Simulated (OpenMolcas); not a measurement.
**NO2 (nitrogen dioxide) at UHF/def2-SVP**

Wanted: a geometry optimisation of NO2 (nitrogen dioxide). 

The results are computed with OpenMolcas 26.06.

1 further run of the same task is left out (set aside as unsound or not needed).

**Experimental background.**

From NIST CCCBDB, for the gas: dipole moment 0.32 D.

The runs below are set against these values where they give the same quantity.

### Step 1. The structure to begin with

NO2: 3 atoms, total charge 0, spin state doublet. SMILES: `[O]N=O`. The shape is that of a GFN2-xTB optimisation. The run starts from this shape.

Bond lengths: O1–N2 1.181 Å, N2–O3 1.181 Å. Angles: O1–N2–O3 137.9°.

### Step 2. A structure relaxation at UHF/def2-SVP

The input, coord.xyz:

```xyz
3

O      0.201690    -1.092400    -0.004860
N     -0.247880    -0.008390    -0.136210
O      0.046180     1.100790     0.141070
```

The input, job.input:

```
&GATEWAY
BasLib=$CurrDir
Coord=coord.xyz
Basis=def2-SVP
Group=NoSym
>>> EXPORT MOLCAS_MAXITER=40
>>> Do While
&SEWARD
&SCF
UHF
Spin=2
PrOrbitals=0
&SLAPAF
>>> EndDo
```

The basis set def2-SVP is read from a file made from the Basis Set Exchange's data (not shown).

The run is started by

```bash
$ export MOLCAS_MEM=1860
$ pymolcas job.input > job.log
```

What it wrote:

```text
--- Start Module: gateway ---
[...]
--- Stop Module: gateway /rc=_RC_ALL_IS_WELL_ ---
[...]
      Basis functions           42
[...]
       Convergence after  14 Iterations
[...]
::    Total SCF energy                               -203.8658227963
[...]
 *              Molecular gradients               *
 **************************************************
  Irreducible representation: a
 ------------------------------------------------------------------------------------------
                              X                       Y                       Z
 ------------------------------------------------------------------------------------------
  O1                1.78289294700091E-02   -5.69448981659697E-02    3.74024768918835E-03
  N2               -2.74256026730324E-02   -5.89740309693609E-04   -1.50349331216439E-02
  O3                9.59667320303259E-03    5.75346384756941E-02    1.12946854324529E-02
 ------------------------------------------------------------------------------------------
[...]
--- Start Module: slapaf ---
[...]
 Geometry is converged in   4 iterations to a Minimum Structure
*****************************************************************************************************************
*****************************************************************************************************************
++ Geometry section
********************************************************************************
  Geometrical information of the final structure
********************************************************************************
  NOTE: on convergence the final predicted structure will be printed here.
  This is not identical to the structure printed in the head of the output.
 *********************************************************
[...]
--- Stop Module: slapaf /rc=_RC_INVOKED_OTHER_MODULE_ ---
--- Start Module: last_energy ---
[...]
       Convergence after   5 Iterations
[...]
::    Total SCF energy                               -203.8690965766
[...]
      Total spin, S                                     0.5073909419
[...]
      Total electronic charge=   23.000000
      Total            charge=   -0.000000
[...]
      Dipole Moment (debye):
      Origin of the operator (angstrom)=    0.0108    0.0004    0.0059
                   X= -6.0722E-01               Y= -2.0766E-02               Z= -3.3369E-01           Total=  6.9318E-01
      Quadrupole Moment (debye*angstrom):
[...]
--- Stop Module: last_energy /rc=_RC_ALL_IS_WELL_ ---
[...]
```

Run time: 9 s. Hardware: 1 thread of Arm Neoverse V1, shared host; peak memory 0.38 GiB.

Steps, from the record of the run:

```csv
step,energy from the first frame kept (eV),largest force (eV/Å)
0,0.0000,3.0744
1,-0.0889,0.1206
2,-0.0891,0.0247
3,-0.0891,0.0102
```

After the run. Bond lengths: O1–N2 1.154 Å, N2–O3 1.154 Å. Angles: O1–N2–O3 136.7°.

### Step 3. Outcome

At UHF/def2-SVP:

| quantity | value |
| --- | --- |
| total energy at the end | -203.86910 Eh |
| dipole moment | 0.69 D |
| HOMO energy (highest over α and β) | -13.12 eV |
| LUMO energy (lowest over α and β) | 1.77 eV |
| ⟨S²⟩ | 0.765 |

What this shows: At the final geometry: Bond lengths: O1–N2 1.154 Å, N2–O3 1.154 Å. Angles: O1–N2–O3 136.7°. The optimisation took 3 steps and changed the energy by -0.089 eV. Experiment gives 0.32 D for the dipole moment (NIST CCCBDB), so the computed value is 0.37 D (117 %) too high.
